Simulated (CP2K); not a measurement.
**CH3Cl (chloromethane): r2SCAN/TZV2P-MOLOPT-SCAN-GTH (core potential)**

What is the energy change on altering one bond length of CH3Cl (chloromethane) at r2SCAN/TZV2P-MOLOPT-SCAN-GTH (core potential)? 

The calculation is run with CP2K 2026.2.

1 further run of the same task is left out (set aside as unsound or not needed).

**Experimental background.**

From NIST CCCBDB, for the gas: dipole moment 1.87 D.

How close the calculation comes is told below.

## 1. The system as given

The species is CH3Cl (5 atoms), meant as a singlet with charge 0. As SMILES, `CCl`. The shape is that of a PBE0-D4/def2-TZVP optimisation.

Bond lengths: C1–Cl2 1.773 Å, C1–H3 1.087 Å, C1–H4 1.088 Å, C1–H5 1.088 Å. Angles: Cl2–C1–H3 108.7°, Cl2–C1–H4 108.7°, Cl2–C1–H5 108.6°, H3–C1–H4 110.3°, H3–C1–H5 110.3°, H4–C1–H5 110.3°.

## 2. A single-point energy at r2SCAN/TZV2P-MOLOPT-SCAN-GTH (core potential)

File molecule.inp:

```
&GLOBAL
  PROJECT molecule
  RUN_TYPE ENERGY
  PRINT_LEVEL MEDIUM
&END GLOBAL
&FORCE_EVAL
  METHOD QS
  &DFT
    BASIS_SET_FILE_NAME BASIS_MOLOPT_UZH
    POTENTIAL_FILE_NAME POTENTIAL_UZH
    CHARGE 0
    MULTIPLICITY 1
    &QS
      METHOD GPW
      EPS_DEFAULT 1.0E-10
    &END QS
    &MGRID
      CUTOFF 550
      REL_CUTOFF 50
      NGRIDS 4
    &END MGRID
    ! cluster boundary conditions
    &POISSON
      PERIODIC NONE
      POISSON_SOLVER MULTIPOLE
    &END POISSON
    ! self-consistent field
    &SCF
      SCF_GUESS ATOMIC
      EPS_SCF 1.0E-06
      MAX_SCF 80
      ADDED_MOS 10
      &DIAGONALIZATION
        ALGORITHM STANDARD
      &END DIAGONALIZATION
      &MIXING
        METHOD BROYDEN_MIXING
        ALPHA 0.3
        NBUFFER 4
      &END MIXING
    &END SCF
    ! functional
    &XC
      &XC_FUNCTIONAL
        &MGGA_X_R2SCAN
        &END MGGA_X_R2SCAN
        &MGGA_C_R2SCAN
        &END MGGA_C_R2SCAN
      &END XC_FUNCTIONAL
    &END XC
    ! extra output
    &PRINT
      &MOMENTS
        PERIODIC F
        REFERENCE COM
        MAX_MOMENT 1
      &END MOMENTS
      &MO ON
        ENERGIES T
        OCCUPATION_NUMBERS T
        NDIGITS 6
        &EACH
          QS_SCF 0
        &END EACH
        ADD_LAST NUMERIC
      &END MO
      &HIRSHFELD OFF
      &END HIRSHFELD
    &END PRINT
  &END DFT
  &SUBSYS
    ! vacuum box
    &CELL
      ABC [angstrom] 9.3 8.7 8.6
      PERIODIC NONE
    &END CELL
    &COORD
      C      4.234400     4.207850     4.289000
      Cl     5.824700     3.907050     3.565200
      H      4.070500     3.482450     5.082400
      H      3.475300     4.100750     3.517600
      H      4.221500     5.217550     4.692800
    &END COORD
    &KIND C
      BASIS_SET TZV2P-MOLOPT-SCAN-GTH-q4
      POTENTIAL GTH-SCAN-q4
    &END KIND
    &KIND Cl
      BASIS_SET TZV2P-MOLOPT-SCAN-GTH-q7
      POTENTIAL GTH-SCAN-q7
    &END KIND
    &KIND H
      BASIS_SET TZV2P-MOLOPT-SCAN-GTH-q1
      POTENTIAL GTH-SCAN-q1
    &END KIND
  &END SUBSYS
&END FORCE_EVAL
```

Started as:

```
$ OMP_NUM_THREADS=1 cp2k.psmp -i molecule.inp -o molecule.out
```

Log:

```text
CP2K| version string:                                       CP2K version 2026.2
[...]
 GLOBAL| Method name                                                        CP2K
[...]
 GLOBAL| Run type                                                         ENERGY
[...]
 DFT| Spin restricted Kohn-Sham (RKS) calculation                            RKS
 DFT| Multiplicity                                                             1
[...]
 DFT| Charge                                                                   0
[...]
 FUNCTIONAL| MGGA_X_R2SCAN:
[...]
 FUNCTIONAL| MGGA_C_R2SCAN:
[...]
 QS| Method:                                                                 GPW
[...]
 QS| Density cutoff [a.u.]:                                                275.0
[...]
 QS| Relative density cutoff [a.u.]:                                        25.0
[...]
                             - Atoms:                                          5
[...]
                             - Spherical basis functions:                    100
[...]
 Number of electrons:                                                         14
[...]
     1 NoMix/Diag. 0.30E+00    3.3     0.89317499       -22.2421009481 -2.22E+01
[...]
    25 Broy./Diag. 0.30E+00    3.8     0.00000100       -22.4721588125  2.25E-07
  *** SCF run converged in    25 steps ***
[...]
  Overlap energy of the core charge distribution:               0.00000082876261
  Self energy of the core charge distribution:                -51.87167406218378
  Core Hamiltonian energy:                                     13.45672885627108
  Hartree energy:                                              21.68424268244140
  Exchange-correlation energy:                                 -5.74145711780879
  Total energy:                                               -22.47215881251747
[...]
                     Mulliken Population Analysis
 #  Atom  Element  Kind  Atomic population                           Net charge
       1     C        1          3.738733                              0.261267
       2     Cl       2          7.348546                             -0.348546
       3     H        3          0.970944                              0.029056
       4     H        3          0.971068                              0.028932
       5     H        3          0.970709                              0.029291
 # Total charge                             14.000000                  0.000000
[...]
  Dipole moment [Debye]
    X= -0.1702849E+01 Y=  0.3253339E+00 Z=  0.7800815E+00  Total=      1.9010694
 ENERGY| Total FORCE_EVAL ( QS ) energy [hartree]            -22.472158812517474
[...]
```

Wall time 1.7 min (1 thread of Intel Xeon Platinum 8259CL at 2.50GHz (Skylake/Cascade Lake), shared host); peak memory 1.4 GiB.

## 3. The distorted shape at the same level

File molecule.inp:

```
&GLOBAL
    PROJECT_NAME molecule
    RUN_TYPE ENERGY
    PRINT_LEVEL MEDIUM
&END GLOBAL

&FORCE_EVAL
    METHOD Quickstep
    &DFT
        BASIS_SET_FILE_NAME BASIS_MOLOPT_UZH
        POTENTIAL_FILE_NAME POTENTIAL_UZH
        CHARGE 0
        MULTIPLICITY 1
        &QS
            METHOD GPW
            EPS_DEFAULT 1.0E-10
        &END QS
        &MGRID
            CUTOFF 550
            REL_CUTOFF 50
            NGRIDS 4
        &END MGRID
        &POISSON
            PERIODIC NONE
            POISSON_SOLVER MULTIPOLE
        &END POISSON
        &SCF
            SCF_GUESS ATOMIC
            EPS_SCF 1.0E-06
            MAX_SCF 40
            &OT ON
                MINIMIZER DIIS
                PRECONDITIONER FULL_ALL
            &END OT
            &OUTER_SCF
                EPS_SCF 1.0E-06
                MAX_SCF 8
            &END OUTER_SCF
        &END SCF
        &XC
            &XC_FUNCTIONAL
                &MGGA_X_R2SCAN
                &END MGGA_X_R2SCAN
                &MGGA_C_R2SCAN
                &END MGGA_C_R2SCAN
            &END XC_FUNCTIONAL
        &END XC
        &PRINT
            &MOMENTS
                PERIODIC F
                REFERENCE COM
                MAX_MOMENT 1
            &END MOMENTS
            &MO_CUBES
                NLUMO 1
                NHOMO -1
                WRITE_CUBE F
            &END MO_CUBES
            &HIRSHFELD OFF
            &END HIRSHFELD
        &END PRINT
    &END DFT
    &SUBSYS
        &CELL
            ABC [angstrom] 9.3 9.1 9
            PERIODIC NONE
        &END CELL
        &COORD
            C     -0.038947     0.372715    -0.345416
            Cl     1.551353     0.071915    -1.069216
            H     -0.284800    -0.715400     0.844700
            H     -0.798047     0.265615    -1.116816
            H     -0.051847     1.382415     0.058384
        &END COORD
        &TOPOLOGY
            &CENTER_COORDINATES
            &END CENTER_COORDINATES
        &END TOPOLOGY
        &KIND C
            BASIS_SET TZV2P-MOLOPT-SCAN-GTH-q4
            POTENTIAL GTH-SCAN-q4
        &END KIND
        &KIND Cl
            BASIS_SET TZV2P-MOLOPT-SCAN-GTH-q7
            POTENTIAL GTH-SCAN-q7
        &END KIND
        &KIND H
            BASIS_SET TZV2P-MOLOPT-SCAN-GTH-q1
            POTENTIAL GTH-SCAN-q1
        &END KIND
    &END SUBSYS
&END FORCE_EVAL
```

Started as:

```
$ OMP_NUM_THREADS=1 cp2k.psmp -i molecule.inp > molecule.out 2>&1
```

Log:

```text
CP2K| version string:                                       CP2K version 2026.2
[...]
 GLOBAL| Method name                                                        CP2K
[...]
 GLOBAL| Run type                                                         ENERGY
[...]
 DFT| Spin restricted Kohn-Sham (RKS) calculation                            RKS
 DFT| Multiplicity                                                             1
[...]
 DFT| Charge                                                                   0
[...]
 FUNCTIONAL| MGGA_X_R2SCAN:
[...]
 FUNCTIONAL| MGGA_C_R2SCAN:
[...]
 QS| Method:                                                                 GPW
[...]
 QS| Density cutoff [a.u.]:                                                275.0
[...]
 QS| Relative density cutoff [a.u.]:                                        25.0
[...]
                             - Atoms:                                          5
[...]
                             - Spherical basis functions:                    100
[...]
 Number of electrons:                                                         14
[...]
     1 OT DIIS     0.15E+00    3.7     0.18345116       -20.6825147681 -2.07E+01
[...]
    26 OT DIIS     0.15E+00    4.1     0.00000076       -22.3971558241 -2.73E-11
  *** SCF run converged in    26 steps ***
[...]
  Overlap energy of the core charge distribution:               0.00000055257315
  Self energy of the core charge distribution:                -51.87167406218378
  Core Hamiltonian energy:                                     13.12462703729430
  Hartree energy:                                              21.95482876579456
  Exchange-correlation energy:                                 -5.60493811762678
  Total energy:                                               -22.39715582414854
[...]
                     Mulliken Population Analysis
 #  Atom  Element  Kind  Atomic population                           Net charge
       1     C        1          3.867253                              0.132747
       2     Cl       2          7.312123                             -0.312123
       3     H        3          0.869154                              0.130846
       4     H        3          0.975772                              0.024228
       5     H        3          0.975698                              0.024302
 # Total charge                             14.000000                  0.000000
[...]
  Dipole moment [Debye]
    X= -0.1385080E+01 Y=  0.5401614E+00 Z=  0.3709831E+00  Total=      1.5322689
[...]
 WARNING : did not converge in ot_eigensolver
 number of iterations          299  exceeded maximum
 current gradient / target gradient   8.1819377798105161E-005  /    1.0000000000000001E-005
[...]
 HOMO - LUMO gap [eV] :    5.732268
 ENERGY| Total FORCE_EVAL ( QS ) energy [hartree]            -22.397155824148545
[...]
```

Wall time 1.9 min (1 thread of Intel Xeon Platinum 8259CL at 2.50GHz (Skylake/Cascade Lake), shared host); peak memory 1 GiB.

## 4. What came out

At r2SCAN/TZV2P-MOLOPT-SCAN-GTH (core potential):

| quantity | value |
| --- | --- |
| first shape: total energy | -22.47216 Eh |
| first shape: dipole moment | 1.90 D |
| first shape: HOMO energy | -7.29 eV |
| first shape: LUMO energy | 0.14 eV |
| first shape: HOMO–LUMO gap | 7.43 eV |
| distorted shape: total energy | -22.39716 Eh |
| distorted shape: dipole moment | 1.53 D |
| distorted shape: HOMO energy | -7.13 eV |
| distorted shape: LUMO energy | -1.40 eV |
| distorted shape: HOMO–LUMO gap | 5.73 eV |
| energy change with the C1–H3 bond stretched from 1.087 to 1.631 Å | 2.041 eV |

With the C1–H3 bond stretched from 1.087 to 1.631 Å the energy rises by 2.04 eV (197 kJ/mol). The first shape isn't relaxed at this level, so the change isn't measured from a minimum. Experiment gives 1.87 D for the dipole moment (NIST CCCBDB), so the computed value is 0.03 D (1.7 %) too high.
